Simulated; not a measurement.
**Cu(CO)F (CCuFO): trial inputs and their diagnosis**

Aim: try 3 inputs for Cu(CO)F (CCuFO) as typed, read how each ends, and find what has to change.

Program: an electronic-structure code, Gaussian basis. Level of theory: the settings change from run to run. These are calculated values, not measurements.

## Step 1: The geometry

An earlier B3LYP-D4 in a triple-zeta def2 set relaxation fixed the geometry.

4 atoms, charge 0, spin multiplicity 1.

Atoms are counted from 1 here; the program's logs count them from 0.

Bond lengths: Cu1–C2 1.789 Å, Cu1–F4 1.756 Å, C2–O3 1.127 Å. Angles: C2–Cu1–F4 179.9°, Cu1–C2–O3 179.9°.

## Step 2: Input 1

Contents of in.yaml:

```yaml
crystal:
  periodic: [false, false, false]
  atoms:
    - {symbol: Cu, position_ang: [-0.002942, -0.048535, -0.692745]}
    - {symbol: C, position_ang: [-0.001915, -0.029075, 1.072968]}
    - {symbol: O, position_ang: [0.030735, 0.005640, 2.180566]}
    - {symbol: F, position_ang: [-0.049880, -0.013452, -2.480977]}
basis:
  gaussian: {orbitals: def2-TZVPP, fitting: {mean_field: cc-pVTZ-jkfit}}
hamiltonian: {xc: {name: B3LYP}, dispersion: d3bj}
```

Command:

```console
$ dft run in.yaml --threads 4 --pin off --events-out ev --progress --plain --max-ram 3916MiB
```

Output:

```text
Functional definition: B3LYP
  name "B3LYP"
  cite "Stephens, Devlin, Chabalowski & Frisch, J. Phys. Chem. 98, 11623 (1994) doi:10.1021/j100096a001"
  cite "Becke, Phys. Rev. A 38, 3098 (1988) doi:10.1103/PhysRevA.38.3098"
  cite "Lee, Yang & Parr, Phys. Rev. B 37, 785 (1988) doi:10.1103/PhysRevB.37.785"
  cite "Vosko, Wilk & Nusair, Can. J. Phys. 58, 1200 (1980) doi:10.1139/p80-159"
  parameter a0 = 0.2
  parameter ax = 0.72
  parameter ac = 0.81
  exchange = (1 - a0 - ax)*slater_x + ax*b88_x + a0*exact_x
  correlation = (1 - ac)*vwn_rpa_c + ac*lyp_c
Error: <dir> the basis set cc-pVTZ-JKFIT has no functions for Cu
```

Wall time 0.1 s (4 threads of Intel Xeon Platinum 8259CL at 2.50GHz, shared host).

Diagnosis: Refused before any calculation. The fitting set named has no entry for an element of this molecule. Cure: leave the fitting key out, or name a set that covers all elements and suits the basis. Its coordinates are also moved off the relaxed structure.

## Step 3: Input 2

Contents of in.yaml:

```yaml
crystal:
  periodic: [false, false, false]
  atoms:
    - {symbol: Cu, position_ang: [-0.005380, 0.001992, -0.442445]}
    - {symbol: C, position_ang: [0.006334, -0.001675, 0.630877]}
    - {symbol: O, position_ang: [0.012633, -0.004201, 1.525214]}
    - {symbol: F, position_ang: [-0.014355, 0.004855, -1.495757]}
basis:
  gaussian: {orbitals: def2-TZVP}
magnetization: {spin_polarized: true, initial_magnetization: 2}
hamiltonian: {xc: {name: revPBE}}
scf: {lower_state_search: full}
output: {forces: true}
```

The command is unchanged.

Output, cut to the lines that bear on the results:

```text
Functional definition: revPBE
  name "revPBE"
  cite "Zhang & Yang, Phys. Rev. Lett. 80, 890 (1998) doi:10.1103/PhysRevLett.80.890"
  cite "Perdew, Burke & Ernzerhof, Phys. Rev. Lett. 77, 3865 (1996) doi:10.1103/PhysRevLett.77.3865"
[...]
940 factors; their error is unknown
[...]
mean field -50377.17850016 eV, -1851.3271630029 hartree, gradient 1.5e-10 eV, S^2 2.001975; 16 other end points of the search recorded, 0 dependent functions left out
[...]
reference -50377.17854552 eV, -1851.3271646697 hartree; 27, 25 occupied and 111, 113 virtual orbitals, 940 factors
Total energy: -50377.17854552 eV, -1851.3271646697 hartree
Atom 0 at    -0.005380     0.001992    -0.442445 Å, force     0.067903    -0.030974    47.098380 eV/Å
Atom 1 at     0.006334    -0.001675     0.630877 Å, force     0.666810    -0.161788    30.977488 eV/Å
Atom 2 at     0.012633    -0.004201     1.525214 Å, force     0.550881    -0.219072    77.448418 eV/Å
Atom 3 at    -0.014355     0.004855    -1.495757 Å, force    -1.285594     0.411834  -155.524287 eV/Å
Dipole moment:     0.005804    -0.001151    -0.445694 e Å
```

Wall time 82 s (4 threads of Intel Xeon Platinum 8259CL at 2.50GHz, shared host).

What is wrong: It ended without an error, which proves nothing about the input. The geometry is squeezed well below its size. The shortest distance is 0.89 Å (C2–O3), against 1.13 Å in the relaxed molecule. It also asks for charge 0 and multiplicity 3, another species or state than the molecule above. Its energy is no property of the relaxed molecule. Cure: use the relaxed coordinates, and set charge and spin to those of the species named.

## Step 4: Input 3

Contents of in.yaml:

```yaml
crystal:
  periodic: [false, false, false]
  atoms:
    - {symbol: Cu, position_ang: [-0.007379, 0.002732, -0.707913]}
    - {symbol: C, position_ang: [0.010134, -0.002680, 1.009403]}
    - {symbol: O, position_ang: [0.020213, -0.006721, 2.091722]}
    - {symbol: F, position_ang: [-0.022968, 0.006659, -2.393211]}
basis:
  gaussian: {orbitals: ANO-RCC-VTZP}
hamiltonian: {xc: {name: PBE1PBE}}
```

The command is unchanged.

Output:

```text
Error: YAML parse error: error: line 10 column 19: hamiltonian.xc: no functional is named "PBE1PBE"; the names, which are not case-sensitive, are SVWN5, SPW92, PBE, PBE0, PBEsol, revPBE, revPBE0, RPBE, rPW86-PBE, HSE06, wPBEh, LC-wPBE, HISS, HF, BLYP, B3LYP, B3LYP5, BHLYP, CAM-B3LYP, r2SCAN, r2SCANh, r2SCAN0, r2SCAN50, B97, wB97, wB97X, wB97X-V, B97M-V, wB97M-V, B2PLYP, B2GP-PLYP, PBE0-DH, PBE-QIDH
  --> <input>:10:19
   |
 8 | basis:
 9 |   gaussian: {orbitals: ANO-RCC-VTZP}
10 | hamiltonian: {xc: {name: PBE1PBE}}
   |                   ^ hamiltonian.xc: no functional is named "PBE1PBE"; the names, which are not case-sensitive, are SVWN5, SPW92, PBE, PBE0, PBEsol, revPBE, revPBE0, RPBE, rPW86-PBE, HSE06, wPBEh, LC-wPBE, HISS, HF, BLYP, B3LYP, B3LYP5, BHLYP, CAM-B3LYP, r2SCAN, r2SCANh, r2SCAN0, r2SCAN50, B97, wB97, wB97X, wB97X-V, B97M-V, wB97M-V, B2PLYP, B2GP-PLYP, PBE0-DH, PBE-QIDH
```

It took 0.05 s on 4 threads of Intel Xeon Platinum 8259CL at 2.50GHz, shared host.

**Diagnosis.** The program refused the input. The method's name isn't one that the program takes here. Its coordinates are also moved off the relaxed structure (shortest distance 1.08 Å, against 1.13 Å), and have to be restored too. Cure: name a functional that the program knows.

## Step 5: How the tries ended

```
input                 level      ended                                                               cause    time
    1      B3LYP/def2-TZVPP    refused  the fitting set named has no entry for an element of this molecule   0.1 s
    2      revPBE/def2-TZVP  converged                        the geometry is squeezed well below its size    82 s
    3  PBE1PBE/ANO-RCC-VTZP    refused             the method's name isn't one that the program takes here  0.05 s
```

In words: 2 refused, 1 converged. A refusal costs next to no computing time. The dangerous case is the input that converges on a wrong geometry, charge, spin, basis or grid: often only a look at the input shows it.
